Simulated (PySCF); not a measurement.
PySCF input (BP86/def2-TZVPD):

```python
from pyscf import gto, scf, dft

mol = gto.M(
    atom='''
    Si    0.00000000    0.00000000    0.00000000
    H     0.01222522    1.46745298   -0.00876651
    H     1.26466648   -0.74421996    0.01999757
    H    -1.27689170   -0.72323302   -0.01123105
    ''',
    basis='def2-tzvpd',
    charge=1,
    spin=0,
    verbose=4,
)

mf = dft.RKS(mol, xc='bp86').density_fit(auxbasis='def2-universal-jkfit')
mf.grids.level = 3
mf.conv_tol = 1e-9
mf.max_cycle = 100
mf.max_memory = 1500
mf.kernel()
if not mf.converged:
    mf = mf.newton()
    mf.kernel(mf.make_rdm1())
mf.analyze()
```

Output:

```
PySCF version 2.14.0

[INPUT] verbose = 4
[INPUT] num. atoms = 4
[INPUT] num. electrons = 16
[INPUT] charge = 1
[INPUT] spin (= nelec alpha-beta = 2S) = 0
[INPUT] symmetry False subgroup None
[INPUT] Mole.unit = angstrom
[INPUT] Symbol           X                Y                Z      unit          X                Y                Z       unit  Magmom
[INPUT]  1 Si     0.000000000000   0.000000000000   0.000000000000 AA    0.000000000000   0.000000000000   0.000000000000 Bohr   0.0
[INPUT]  2 H      0.012225220000   1.467452980000  -0.008766510000 AA    0.023102317613   2.773084232877  -0.016566302968 Bohr   0.0
[INPUT]  3 H      1.264666480000  -0.744219960000   0.019997570000 AA    2.389873286118  -1.406371900835   0.037789930457 Bohr   0.0
[INPUT]  4 H     -1.276891700000  -0.723233020000  -0.011231050000 AA   -2.412975603730  -1.366712332042  -0.021223608591 Bohr   0.0

nuclear repulsion = 15.7693562035502
number of shells = 30
number of NR pGTOs = 102
number of NR cGTOs = 70
basis = def2-tzvpd
ecp = {}

******** <class 'pyscf.df.df_jk.DFRKS'> ********
method = DFRKS
initial guess = minao
damping factor = 0
level_shift factor = 0
DIIS = <class 'pyscf.scf.diis.CDIIS'>
diis_start_cycle = 1
diis_space = 8
diis_damp = 0
SCF conv_tol = 1e-09
SCF conv_tol_grad = None
SCF max_cycles = 100
direct_scf = False
XC library pyscf.dft.libxc version 7.1.2
    S. Lehtola, C. Steigemann, M. J. T. Oliveira, and M. A. L. Marques,  SoftwareX 7, 1–5 (2018)
XC functionals = bp86
    A. D. Becke,  Phys. Rev. A 38, 3098 (1988)
    J. P. Perdew,  Phys. Rev. B 33, 8822 (1986)
    J. P. Perdew,  Phys. Rev. B 34, 7406–7406 (1986)
radial grids:
    Treutler-Ahlrichs [JCP 102, 346 (1995); DOI:10.1063/1.469408] (M4) radial grids

becke partition: Becke, JCP 88, 2547 (1988); DOI:10.1063/1.454033
pruning grids: <function nwchem_prune>
grids dens level: 3
symmetrized grids: False
atomic radii adjust function: <function treutler_atomic_radii_adjust>
small_rho_cutoff = 0
Set gradient conv threshold to 3.16228e-05
Initial guess from minao.
tot grids = 48608
init E= -291.098130186224
  HOMO = -0.36765561987409  LUMO = -0.159185067935647  gap/eV = 5.67277
cycle= 1 E= -290.942301479013  delta_E= 0.156  |g|= 0.249  |ddm|= 1.31
  HOMO = -0.628870048573568  LUMO = -0.455146721006704  gap/eV = 4.72725
cycle= 2 E= -290.950751895042  delta_E= -0.00845  |g|= 0.224  |ddm|= 0.587
  HOMO = -0.608358343302698  LUMO = -0.420536760700884  gap/eV = 5.11089
cycle= 3 E= -290.961601881507  delta_E= -0.0108  |g|= 0.0106  |ddm|= 0.267
  HOMO = -0.604456108885456  LUMO = -0.416087184455941  gap/eV = 5.12578
cycle= 4 E= -290.961641663639  delta_E= -3.98e-05  |g|= 0.00226  |ddm|= 0.02
  HOMO = -0.604636107482917  LUMO = -0.416513271153693  gap/eV = 5.11908
cycle= 5 E= -290.961643637243  delta_E= -1.97e-06  |g|= 0.000101  |ddm|= 0.00381
  HOMO = -0.604691946301145  LUMO = -0.416539009137608  gap/eV = 5.11990
cycle= 6 E= -290.961643641609  delta_E= -4.37e-09  |g|= 1.7e-05  |ddm|= 0.000189
  HOMO = -0.604682741550581  LUMO = -0.416534199651331  gap/eV = 5.11978
cycle= 7 E= -290.961643641713  delta_E= -1.04e-10  |g|= 3.5e-07  |ddm|= 1.64e-05
  HOMO = -0.604682791125958  LUMO = -0.416534238530653  gap/eV = 5.11978
Extra cycle  E= -290.961643641715  delta_E= -2.1e-12  |g|= 1.73e-07  |ddm|= 4.03e-07
converged SCF energy = -290.961643641715
**** SCF Summaries ****
Total Energy =                        -290.961643641715341
Nuclear Repulsion Energy =              15.769356203550199
One-electron Energy =                 -428.801281451806176
Two-electron Energy =                  122.070281606540618
Two-electron Coulomb Energy =          143.814599037765447
DFT Exchange-Correlation Energy =      -21.744317431224829
HOMO-LUMO gap [eV] =                     5.119782893775097
**** MO energy ****
MO #1   energy= -65.7936415974093  occ= 2
MO #2   energy= -5.39776130441785  occ= 2
MO #3   energy= -3.81798785606289  occ= 2
MO #4   energy= -3.80263806724001  occ= 2
MO #5   energy= -3.80263805090754  occ= 2
MO #6   energy= -0.773313086403748 occ= 2
MO #7   energy= -0.604682811147393 occ= 2
MO #8   energy= -0.604682791125958 occ= 2
MO #9   energy= -0.416534238530653 occ= 0
MO #10  energy= -0.265384546510461 occ= 0
MO #11  energy= -0.226820219761241 occ= 0
MO #12  energy= -0.226820143218934 occ= 0
MO #13  energy= -0.155991108478718 occ= 0
MO #14  energy= -0.140382951857035 occ= 0
MO #15  energy= -0.140382546499856 occ= 0
MO #16  energy= -0.0922198389746377 occ= 0
MO #17  energy= -0.0922188301017572 occ= 0
MO #18  energy= -0.0292407204218429 occ= 0
MO #19  energy= -0.0262115851323779 occ= 0
MO #20  energy= -0.00893788516273122 occ= 0
MO #21  energy= -0.00893770279334137 occ= 0
MO #22  energy= 0.0339869491054712 occ= 0
MO #23  energy= 0.0339897860981228 occ= 0
MO #24  energy= 0.0353689530264313 occ= 0
MO #25  energy= 0.0373382476971422 occ= 0
MO #26  energy= 0.0777270028706947 occ= 0
MO #27  energy= 0.0874845183629527 occ= 0
MO #28  energy= 0.0874889102220027 occ= 0
MO #29  energy= 0.117796637143266  occ= 0
MO #30  energy= 0.117796790023257  occ= 0
MO #31  energy= 0.119344988616488  occ= 0
MO #32  energy= 0.196142511678704  occ= 0
MO #33  energy= 0.196142912676618  occ= 0
MO #34  energy= 0.225617834464933  occ= 0
MO #35  energy= 0.225622240932782  occ= 0
MO #36  energy= 0.235634116767503  occ= 0
MO #37  energy= 0.369705110707265  occ= 0
MO #38  energy= 0.412219547859233  occ= 0
MO #39  energy= 0.412221283559459  occ= 0
MO #40  energy= 0.658151931174245  occ= 0
MO #41  energy= 0.674944081323341  occ= 0
MO #42  energy= 0.674944499741913  occ= 0
MO #43  energy= 0.717216235769092  occ= 0
MO #44  energy= 0.763184810716856  occ= 0
MO #45  energy= 0.763184847603608  occ= 0
MO #46  energy= 0.793894591764669  occ= 0
MO #47  energy= 0.793895253262601  occ= 0
MO #48  energy= 0.832270451770921  occ= 0
MO #49  energy= 0.840135903711458  occ= 0
MO #50  energy= 0.840135990052625  occ= 0
MO #51  energy= 0.887791247552226  occ= 0
MO #52  energy= 1.01989267462722   occ= 0
MO #53  energy= 1.16493668960954   occ= 0
MO #54  energy= 1.16493698926206   occ= 0
MO #55  energy= 1.44393898862354   occ= 0
MO #56  energy= 1.44393911091061   occ= 0
MO #57  energy= 1.55438602436766   occ= 0
MO #58  energy= 1.59552914041058   occ= 0
MO #59  energy= 1.59552952755373   occ= 0
MO #60  energy= 2.01773333437515   occ= 0
MO #61  energy= 2.0552877642917    occ= 0
MO #62  energy= 2.05528812137674   occ= 0
MO #63  energy= 2.09400560509989   occ= 0
MO #64  energy= 2.39336390506962   occ= 0
MO #65  energy= 2.620111602905     occ= 0
MO #66  energy= 2.62011221756791   occ= 0
MO #67  energy= 5.52909755277908   occ= 0
MO #68  energy= 5.84066475407525   occ= 0
MO #69  energy= 5.84066533329566   occ= 0
MO #70  energy= 10.0160343016125   occ= 0
 ** Mulliken pop on meta-lowdin orthogonal AOs  **
 ** Mulliken pop  **
pop of  0 Si 1s           1.99998
pop of  0 Si 2s           1.99955
pop of  0 Si 3s           1.22608
pop of  0 Si 4s           0.01218
pop of  0 Si 5s           0.00014
pop of  0 Si 6s           0.00007
pop of  0 Si 2px          1.99982
pop of  0 Si 2py          1.99982
pop of  0 Si 2pz          1.99973
pop of  0 Si 3px          0.88672
pop of  0 Si 3py          0.88682
pop of  0 Si 3pz          0.00029
pop of  0 Si 4px          0.02460
pop of  0 Si 4py          0.02460
pop of  0 Si 4pz          0.00007
pop of  0 Si 5px          0.00013
pop of  0 Si 5py          0.00013
pop of  0 Si 5pz          0.00006
pop of  0 Si 6px          0.00006
pop of  0 Si 6py          0.00006
pop of  0 Si 6pz          0.00001
pop of  0 Si 3dxy         0.00745
pop of  0 Si 3dyz         0.00000
pop of  0 Si 3dz^2        0.00286
pop of  0 Si 3dxz         0.00000
pop of  0 Si 3dx2-y2      0.00745
pop of  0 Si 4dxy         0.00286
pop of  0 Si 4dyz         0.00000
pop of  0 Si 4dz^2        0.00030
pop of  0 Si 4dxz         0.00000
pop of  0 Si 4dx2-y2      0.00286
pop of  0 Si 5dxy         0.00011
pop of  0 Si 5dyz         0.00000
pop of  0 Si 5dz^2        0.00001
pop of  0 Si 5dxz         0.00000
pop of  0 Si 5dx2-y2      0.00011
pop of  0 Si 4f-3         0.00168
pop of  0 Si 4f-2         0.00000
pop of  0 Si 4f-1         0.00008
pop of  0 Si 4f+0         0.00000
pop of  0 Si 4f+1         0.00008
pop of  0 Si 4f+2         0.00000
pop of  0 Si 4f+3         0.00000
pop of  1 H 1s            0.95027
pop of  1 H 2s            0.01059
pop of  1 H 3s            0.00045
pop of  1 H 2px           0.00106
pop of  1 H 2py           0.00648
pop of  1 H 2pz           0.00000
pop of  1 H 3px           0.00208
pop of  1 H 3py           0.00014
pop of  1 H 3pz           0.00000
pop of  2 H 1s            0.95027
pop of  2 H 2s            0.01059
pop of  2 H 3s            0.00045
pop of  2 H 2px           0.00509
pop of  2 H 2py           0.00245
pop of  2 H 2pz           0.00000
pop of  2 H 3px           0.00064
pop of  2 H 3py           0.00158
pop of  2 H 3pz           0.00000
pop of  3 H 1s            0.95027
pop of  3 H 2s            0.01059
pop of  3 H 3s            0.00045
pop of  3 H 2px           0.00516
pop of  3 H 2py           0.00237
pop of  3 H 2pz           0.00000
pop of  3 H 3px           0.00061
pop of  3 H 3py           0.00161
pop of  3 H 3pz           0.00000
 ** Mulliken atomic charges  **
charge of    0Si =      0.91323
charge of    1H =      0.02892
charge of    2H =      0.02892
charge of    3H =      0.02892

WARN: System has nonzero charge 1; the dipole moment is origin-dependent.
Location of origin: [0. 0. 0.]

Dipole moment(X, Y, Z, Debye):  0.00000,  0.00000, -0.00000
```
